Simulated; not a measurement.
Bi2Se3 (R-3m): measured values beside static-lattice DFT from the program (plane waves, PAW), each functional on its own relaxed cell.

Basis and source of the measured values:
- a, c: temperature not stated; as given in Xin Luo, Michael B. Sullivan, Su Ying Quek, Physical Review B (2012), arXiv:1308.1523
- gap: temperature not stated; as given in Sudong Park, Byungki Ryu, Journal of the Korean Physical Society (2016), arXiv:1610.06451
- ΔH_f: room temperature; 298 K; as given in Amanda Wang, Ryan Kingsbury, Matthew McDermott et al., Scientific Reports (2021), doi:10.1038/s41598-021-94550-5

```csv
quantity,measured,r²SCAN+D4
a (Å),?,4.149
c (Å),?,29.480
gap (eV),?,0.68
ΔH_f (eV/atom),?,-0.44
```

Question: What belongs in the gaps?

Answer: 
- a (Å), measured: 4.143
- c (Å), measured: 28.636
- gap (eV), measured: 0.30
- ΔH_f (eV/atom), measured: -0.29

Where the basis is not the static lattice, differences also hold thermal and zero-point effects, which the calculations leave out.

The cell was relaxed under the symmetry of its start. Scalar-relativistic: spin–orbit coupling is off unless named, which matters more the heavier the elements.

Potentials: the later of the program's two PAW sets.

The program is a plane-wave DFT code.

Formation energies count from the lowest solids of the elements computed at the same level, not from gases.
